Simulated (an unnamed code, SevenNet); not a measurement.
Antifluorite Mg2Si: properties by level of theory

Reference values: formation enthalpy -0.269 eV/atom (measured, 298 K, copied from a table, unchecked, no zero-point or thermal correction; as tabulated in Wang et al. (2021), doi:10.1038/s41598-021-94550-5).

```csv
level (code),lattice constant a (Å),formation enthalpy (eV/atom)
SevenNet-0 (SevenNet),?,?
LDA (unnamed code),6.260,?
PBE-D4 (unnamed code),?,-0.213
```

Q: What belongs in the gaps?

A: 
- SevenNet-0 (SevenNet), lattice constant a (Å): 6.363
- SevenNet-0 (SevenNet), formation enthalpy (eV/atom): -0.108
- LDA (unnamed code), formation enthalpy (eV/atom): -0.173
- PBE-D4 (unnamed code), lattice constant a (Å): 6.300 (the PBE-D4 runs warned that an interatomic distance lies near a switch of the dispersion term, which can move the relaxed cell)

Machine-learned potentials (SevenNet-0) are trained on DFT data, which may include these solids.

The unnamed code's density-functional and Hartree–Fock values are scalar-relativistic unless marked +SOC, with PAW data made under PBE.

Computed values are for the static lattice.
